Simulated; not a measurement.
CuI (zinc blende, F-43m), PBEsol in a plane-wave PAW code, all energies at zero smearing, with the estimated change up to a 700 eV cutoff added, with one set of potentials and settings (totals compare only within such a set). Cell of 2 atoms (1 Cu, 1 I): -14021.400 eV.

```json
[
 {"element": "Cu", "reference phase": "Fm-3m, 1 atoms in the cell", "E (eV/atom)": "-6588.7834"},
 {"element": "I", "reference phase": "Cmce, 4 atoms in the cell", "E (eV/atom)": "-7432.3869"}
]
```

Formation energy per atom, worked out: (-14021.400 − 1×(-6588.7834) − 1×(-7432.3869))/2 = -0.115 eV/atom (-11 kJ per mol of atoms), at 0 K, without zero-point energy or fitted corrections.

Measured, for comparison: ΔH_f (eV/atom) -0.35 [room temperature; 298 K; as given in Amanda Wang, Ryan Kingsbury, Matthew McDermott et al., Scientific Reports (2021), doi:10.1038/s41598-021-94550-5] against -0.11. The calculation is for a static lattice.

The cell was relaxed with PBEsol under the symmetry of its start. No spin polarisation was allowed. The references are the lowest solids computed at this level, not always the standard phases. Scalar-relativistic: spin–orbit coupling is off unless named, which matters more the heavier the elements.

Potentials: the earlier of the program's two PAW sets. The files were generated under PBE; for other functionals the program regenerates the frozen cores, and for LDA and PBEsol the local potential too.
